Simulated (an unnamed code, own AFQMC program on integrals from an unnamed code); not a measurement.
# NHO (triplet): AFQMC on the coupled-cluster ladder at angle O2–N1–H3 = 107.9°, cc-pVDZ, part 2 of 2

unnamed code, Gaussian basis, and an in-house AFQMC program on its integrals; all values are calculated; cc-pVDZ, frozen cores.

## (9) CCSDT(Q) on UHF

in.yaml reads:

```yaml
crystal:
  periodic: [false, false, false]
  atoms:
    - {symbol: N, position_ang: [0.000000, -0.189842, 0.586375]}
    - {symbol: O, position_ang: [0.000000, 0.123764, -0.585449]}
    - {symbol: H, position_ang: [0.000000, 0.673560, 1.144562]}
basis:
  gaussian: {orbitals: cc-pVDZ}
magnetization: {spin_polarized: true, initial_magnetization: 2}
correlation: {method: ccsdt_q, electrons: outside_noble_gas}
```

Command:

```console
dft run in.yaml --threads 1 --pin off --events-out ev --progress --plain --max-ram 1382MiB
```

Log (excerpt; [...] marks lines left out):

```text
Functional definition: HF
  name "HF"
  cite "Fock, Z. Phys. 61, 126 (1930) doi:10.1007/BF01340294"
  parent pbe
[...]
574 factors; integrals over basis functions are off by at most 1.9e-7 eV
[...]
mean field -3532.10246678 eV, -129.8023715093 hartree, gradient 2.2e-6 eV, S^2 2.022608; 1 other end points of the search recorded, 0 dependent functions left out
determinant -3532.10246678 eV, -129.8023715093 hartree, with singles and doubles -3541.01298659 eV, -130.1298270724 hartree
determinant -3528.67071310 eV, -129.6762568875 hartree, with singles and doubles -3536.43921240 eV, -129.9617439712 hartree
2 core orbitals not correlated: weight in the atoms' cores, before any rotation towards them, 1.000 or more for the frozen orbitals, at most 0.000 for the correlated occupied ones
reference -3532.10246678 eV, -129.8023715093 hartree; 7, 5 occupied and 24, 26 virtual orbitals, 574 factors
second order -8.28471962 eV of doubles, -0.00000000 eV of singles
cycle   1  -8.47521354 eV  change   -1.9e-1 eV  update   9.0e-2
[...]
cycle  17  -9.16596121 eV  change    4.2e-7 eV  update   3.0e-7
perturbative correction -0.03234527 eV, -0.0011886669 hartree
Total energy: -3541.30077327 eV, -130.1404030376 hartree
```

Run time: 9 s. Hardware: 1 thread of Intel Xeon 6975P-C (Granite Rapids), shared host; peak memory 0.3 GiB.

From the report: ⟨S²⟩ of the determinant 2.023 (pure triplet: 2.00); correlation -9.1983 eV; T1 0.038; largest double amplitude 0.10.

## (10) Phaseless AFQMC, CISD trial on UHF

It reads the integrals that the CCSD(T) run on this determinant wrote.

Command:

```console
afqmc ham --method phaseless --trial cisd --walkers 60 --populations 1 --least-time 40 --time-step 0.005 --steps-per-block 50 --equilibration-blocks 28 --max-blocks 300 --target-error 0.00042 --factor-cut 1e-05 --start spin_pure --seed 6998 --release-times 0.24,0.51,0.99,1.62,2.4 --release-step 0.03 --release-every 4 --taylor-order 6
```

Log:

```text
orbitals 31  electrons 7 5  factors 233 of 309
reference energy -129.80236866 Eh
CCSD correlation -0.32750232 Eh in 12 cycles, weight of the determinant in the CISD state 0.8759
energy of the start -130.128827 Eh
 block  time / (1/Eh)  mean weight  energy / Eh
     1     0.250  1.0002  -130.129438
     2     0.500  0.9991  -130.133898
     3     0.750  0.9989  -130.133413
     4     1.000  1.0016  -130.144563
     5     1.250  0.9994  -130.141109
     6     1.500  0.9969  -130.139979
     7     1.750  0.9972  -130.131210
     8     2.000  1.0003  -130.135847
     9     2.250  1.0002  -130.140511
    10     2.500  1.0009  -130.136098
    17     4.250  0.9999  -130.135103
    25     6.250  0.9999  -130.148624
    33     8.250  1.0007  -130.135443
    41    10.250  1.0020  -130.131474
    49    12.250  1.0019  -130.145638
    57    14.250  1.0037  -130.140353
    65    16.250  1.0029  -130.140389
    73    18.250  1.0008  -130.149299
    81    20.250  1.0022  -130.127296
    89    22.250  1.0053  -130.150872
    97    24.250  1.0010  -130.133240
   105    26.250  0.9998  -130.140712
   113    28.250  0.9991  -130.130550
   121    30.250  0.9995  -130.136215
   129    32.250  0.9986  -130.134795
   137    34.250  1.0019  -130.139727
   145    36.250  1.0001  -130.138005
   153    38.250  0.9980  -130.136292
   161    40.250  1.0007  -130.134967
   169    42.250  1.0009  -130.142415
   177    44.250  0.9982  -130.146440
   185    46.250  0.9978  -130.150701
   193    48.250  1.0015  -130.141085
   201    50.250  0.9967  -130.135458
   209    52.250  1.0010  -130.139209
   217    54.250  1.0048  -130.154877
   225    56.250  1.0016  -130.153798
   233    58.250  0.9958  -130.145787
   241    60.250  1.0004  -130.131646
   249    62.250  0.9963  -130.136954
   257    64.250  0.9990  -130.135836
   265    66.250  1.0033  -130.140185
   273    68.250  0.9999  -130.129553
   281    70.250  0.9970  -130.139454
   289    72.250  1.0020  -130.155997
   297    74.250  0.9984  -130.128286
   305    76.250  0.9959  -130.143220
   313    78.250  0.9960  -130.167618
   321    80.250  1.0013  -130.137812
blocks merged  error / Eh  count
     1  0.000383  300
     2  0.000423  150
     4  0.000469  75
     8  0.000480  37
    16  0.000506  18
    32  0.000569  9
released: time / (1/Eh)  energy / Eh  error  mean overlap
  0.24  -130.139977  0.000785  0.9906
  0.51  -130.138986  0.000582  0.9940
  0.99  -130.140594  0.000723  0.9904
  1.62  -130.141680  0.000782  0.9584
  2.40  -130.141188  0.001078  0.9511
energy -130.138979 +/- 0.000506 Eh
```

Energy -3541.2620 ± 0.0138 eV. Caveats: constraint bias not in the error.

## (11) Phaseless AFQMC, single-determinant trial on UHF

It reads the integrals that the CCSD(T) run on this determinant wrote.

Command:

```console
afqmc ham --method phaseless --trial hf --walkers 120 --populations 1 --least-time 40 --time-step 0.005 --steps-per-block 20 --equilibration-blocks 112 --max-blocks 600 --target-error 0.00126 --factor-cut 1e-05 --start spin_pure --seed 7423 --taylor-order 6
```

Log:

```text
orbitals 31  electrons 7 5  factors 233 of 309
reference energy -129.80236866 Eh
CCSD correlation -0.32750232 Eh in 12 cycles, weight of the determinant in the CISD state 0.8759
energy of the start -129.802946 Eh
 block  time / (1/Eh)  mean weight  energy / Eh
     1     0.100  0.9991  -129.902197
     2     0.200  1.0047  -129.966360
     3     0.300  0.9982  -130.053997
     4     0.400  1.0022  -130.047570
     5     0.500  0.9992  -130.071297
     6     0.600  1.0021  -130.077866
     7     0.700  1.0013  -130.078723
     8     0.800  0.9991  -130.129696
     9     0.900  1.0018  -130.158962
    10     1.000  0.9996  -130.148185
    18     1.800  0.9992  -130.131441
    35     3.500  0.9995  -130.112260
    52     5.200  0.9995  -130.133344
    69     6.900  1.0048  -130.217209
    86     8.600  0.9996  -130.127918
   103    10.300  0.9989  -130.109866
   120    12.000  1.0023  -130.121684
   137    13.700  1.0033  -130.109401
   154    15.400  0.9988  -130.161098
   171    17.100  0.9980  -130.146112
   188    18.800  1.0044  -130.147943
   205    20.500  0.9998  -130.136715
   222    22.200  1.0023  -130.135162
   239    23.900  1.0009  -130.142205
   256    25.600  1.0027  -130.250355
   273    27.300  1.0007  -130.106526
   290    29.000  0.9995  -130.144676
   307    30.700  0.9969  -130.154678
   324    32.400  1.0017  -130.137895
   341    34.100  1.0015  -130.200541
   358    35.800  1.0027  -130.156606
   375    37.500  1.0011  -130.131089
   392    39.200  1.0008  -130.151363
   409    40.900  1.0030  -130.189385
   426    42.600  1.0003  -130.151149
   443    44.300  1.0030  -130.124672
   460    46.000  0.9977  -130.169434
   477    47.700  1.0001  -130.140672
   494    49.400  0.9995  -130.103632
   511    51.100  1.0041  -130.151093
   528    52.800  1.0010  -130.133948
   545    54.500  1.0015  -130.135892
   562    56.200  0.9991  -130.129334
   579    57.900  1.0008  -130.094621
   596    59.600  1.0006  -130.184867
   613    61.300  1.0001  -130.125981
   630    63.000  0.9977  -130.101461
   647    64.700  1.0035  -130.129250
   664    66.400  1.0010  -130.125524
   681    68.100  1.0026  -130.146036
   698    69.800  0.9979  -130.097574
blocks merged  error / Eh  count
     1  0.001118  600
     2  0.001465  300
     4  0.001844  150
     8  0.002150  75
    16  0.002483  37
    32  0.002906  18
    64  0.001430  9
energy -130.140582 +/- 0.002906 Eh
```

Energy -3541.3056 ± 0.0791 eV. Caveats: constraint bias not in the error; error above the target.

## (12) Free-projection AFQMC, CISD trial on UHF

It reads the integrals that the CCSD(T) run on this determinant wrote.

Command:

```console
afqmc ham --method free --trial cisd --walkers 60 --time-step 0.03 --max-blocks 80 --target-error 0.00042 --factor-cut 1e-05 --seed 9593 --times 0,0.21,0.42,0.81,1.2,1.8,2.4,3 --taylor-order 8
```

Log:

```text
orbitals 31  electrons 7 5  factors 233 of 309
reference energy -129.80236866 Eh
CCSD correlation -0.32750232 Eh in 12 cycles, weight of the determinant in the CISD state 0.8759
repeat  energy at the last time / Eh  error
    10  -130.135999  0.002454
    20  -130.135132  0.001426
    30  -130.136560  0.001484
    40  -130.138113  0.001446
    50  -130.139313  0.001411
    60  -130.140004  0.001274
    70  -130.139723  0.001103
    80  -130.139527  0.001007
time / (1/Eh)  energy / Eh  error  mean overlap
  0.00  -130.129832  0.000361  1.1412
  0.21  -130.136346  0.000408  1.1365
  0.42  -130.138464  0.000361  1.1376
  0.81  -130.140018  0.000461  1.1226
  1.20  -130.140742  0.000515  1.1078
  1.80  -130.140977  0.000636  1.1028
  2.40  -130.139916  0.000791  1.1147
  3.00  -130.139527  0.001007  1.1059
energy -130.139527 +/- 0.001007 Eh
```

Hardware: 1 thread of Intel Xeon 6975P-C (Granite Rapids), shared host.

Energy -3541.2769 ± 0.0274 eV. Caveats: remainder of the start not in the error; error above the target.

## (13) AFQMC on the ladder

On the UHF determinant, counted from CCSDT(Q) (a yardstick, not exact):

```
                                                             level  energy (eV)  from CCSDT(Q) (kJ/mol)  statistical error (kJ/mol)
                                                                HF   -3532.1024                  +887.5                                     
                                                               MP2   -3540.3871                   +88.2                                     
                                                              CCSD   -3541.0142                   +27.7                                     
                                                           CCSD(T)   -3541.2528                    +4.6                                     
                                                          CCSDT(Q)   -3541.3008                     0.0                                     
               Phaseless AFQMC, CISD trial, step 0.005, 60 walkers   -3541.2620                    +3.7                         1.3
Phaseless AFQMC, single-determinant trial, step 0.005, 120 walkers   -3541.3056                    -0.5                         7.6
          Free-projection AFQMC, CISD trial, step 0.03, 60 walkers   -3541.2769                    +2.3                         2.6
```

The functionals' totals stand on their own zeros and serve differences with other points: PBE -3546.365 eV; r2SCAN -3548.381 eV; PBE0 -3546.264 eV; B3LYP -3550.018 eV; wB97M-V -3548.854 eV; B2PLYP -3546.881 eV.

## (14) Summary of results

The summary covers parts 1 to 2.

| quantity | value |
| --- | --- |
| CCSD(T) on UHF from CCSDT(Q) | +4.6 kJ/mol |
| Phaseless AFQMC, CISD trial on UHF from CCSDT(Q) | +3.7 ± 1.3 kJ/mol |
| Phaseless AFQMC, single-determinant trial on UHF from CCSDT(Q) | -0.5 ± 7.6 kJ/mol |
| Free-projection AFQMC, CISD trial on UHF from CCSDT(Q) | +2.3 ± 2.6 kJ/mol |

In words: On UHF the phaseless walk with the CISD trial lies +3.7 kJ/mol from CCSDT(Q), within three error bars. Free projection has no constraint; at the last time it gives +2.3 ± 2.6 kJ/mol, and from a start that isn't spin pure other spins can mix in. Error bars are statistical and leave out the constraint, the time step and what remains of the start.
